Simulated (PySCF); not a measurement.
# PBE/aug-cc-pVTZ run of PN (phosphorus nitride)

Aim: the vertical ionisation energy of PN (phosphorus nitride) at PBE/aug-cc-pVTZ, from 2 runs. The job is set up through a Python script.

Program for the calculation: PySCF 2.14.0.

4 further runs of the same task are left out: 4 set aside as unsound or not needed. Runs told in other sessions of the task aren't counted.

**Measured values to compare with.**

NIST CCCBDB quotes, for the gas: dipole moment 2.75 D.

The runs below are set against these values where they give the same quantity.

### 1 Starting point

The species is PN (2 atoms), meant as a singlet with charge 0. As SMILES, `N#P`. The bond length is the measured one.

Bond lengths: N1–P2 1.491 Å.

### 2 A single-point energy at PBE/aug-cc-pVTZ

Contents of start.xyz:

```xyz
2
NP
N      0.000000     0.000000     0.000000
P      0.000000     0.000000     1.490866
```

Contents of calc.py:

```python
# phosphorous nitride
from pyscf import gto, dft

mol = gto.M(
    atom='start.xyz',
    verbose=3,
    max_memory=1860,
    spin=0,
    basis='aug-cc-pvtz',
)

mf = dft.RKS(mol)
mf.xc = 'pbe'
mf.conv_tol = 1e-10
mf.grids.level = 5
mf.kernel()
if not mf.converged:
    mf = mf.newton().run(mf.mo_coeff, mf.mo_occ)

e_final = mf.e_tot
print('Final energy', e_final)
```

Run with:

```sh
OMP_NUM_THREADS=1 python calc.py
```

What it wrote:

```text
converged SCF energy = -395.884297530848
Final energy -395.8842975308483
```

Wall time 6 s (1 thread of Arm Neoverse V2, shared host); peak memory 0.44 GiB.

### 3 The doublet cation, same level

Contents of run.py:

```python
from pyscf import gto, dft

mol = gto.Mole()
mol.atom = '''
N        0.000000       0.000000       0.000000
P        0.000000       0.000000       1.490866
'''
mol.spin = 1
mol.charge = 1
mol.max_memory = 1860
mol.verbose = 3
mol.basis = 'aug-cc-pvtz'
mol.build()

mf = dft.UKS(mol)
mf.xc = 'pbe'
mf.grids.level = 5
mf.conv_tol = 1e-10
mf.kernel()
if not mf.converged:
    mf = mf.newton().run(mf.mo_coeff, mf.mo_occ)

e_final = mf.e_tot
print('Final energy', e_final)
```

Run with:

```sh
OMP_NUM_THREADS=1 python run.py
```

What it wrote:

```text
WARN: HOMO -0.326175871519844 >= LUMO -0.326175871519846

converged SCF energy = -395.451818623869  <S^2> = 0.76550911  2S+1 = 2.0154494
Final energy -395.45181862386863
```

Run time: 11 s. Hardware: 1 thread of Arm Neoverse V2, shared host; peak memory 0.45 GiB.

### 4 What came out

Level: PBE/aug-cc-pVTZ.

```
                                          quantity          value
                          singlet PN: total energy  -395.88430 Eh
                         singlet PN: dipole moment         2.67 D
                           singlet PN: HOMO energy       -7.77 eV
                           singlet PN: LUMO energy       -3.38 eV
                         singlet PN: HOMO–LUMO gap        4.40 eV
                      doublet cation: total energy  -395.45182 Eh
doublet cation: HOMO energy (highest over α and β)      -16.70 eV
 doublet cation: LUMO energy (lowest over α and β)      -15.72 eV
                              doublet cation: ⟨S²⟩          0.766
vertical ionisation energy (to the doublet cation)      11.768 eV
```

What this shows: Removing an electron at fixed nuclei costs 11.77 eV (271 kcal/mol). −ε(HOMO) before ionisation, 7.77 eV, is 3.99 eV below this ionisation energy. At PBE/aug-cc-pVTZ: Experiment gives 2.75 D for the dipole moment (NIST CCCBDB), so the computed value is 0.08 D (3 %) too low.
